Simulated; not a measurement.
ZnCu (CsCl type, Pm-3m), plane-wave PAW LDA, all energies at zero smearing, with the estimated change up to a 700 eV cutoff added, with one set of potentials and settings (totals compare only within such a set). Cell of 2 atoms (1 Zn, 1 Cu): -9802.208 eV.

```
element                reference phase  E (eV/atom)
-------  -----------------------------  -----------
Zn       P6_3/mmc, 2 atoms in the cell   -3246.2689
Cu          Fm-3m, 1 atoms in the cell   -6555.7252
```

Formation energy per atom, worked out: (-9802.208 − 1×(-3246.2689) − 1×(-6555.7252))/2 = -0.107 eV/atom (-10 kJ per mol of atoms), at 0 K, without zero-point energy or fitted corrections.

Measured, for comparison: ΔH_f (eV/atom) -0.12 [temperature not stated; as given in Niraj K. Nepal, Santosh Adhikari, Bimal Neupane et al., Physical review. B. (2020), arXiv:2007.11150] against -0.11. The calculation is for a static lattice.

Symmetry was held in the LDA relaxation. The run is not spin-polarised. The references are the lowest solids computed at this level, not always the standard phases.

Potentials: the earlier of the program's two PAW sets. The files were generated under PBE; for other functionals the program regenerates the frozen cores, and for LDA and PBEsol the local potential too.
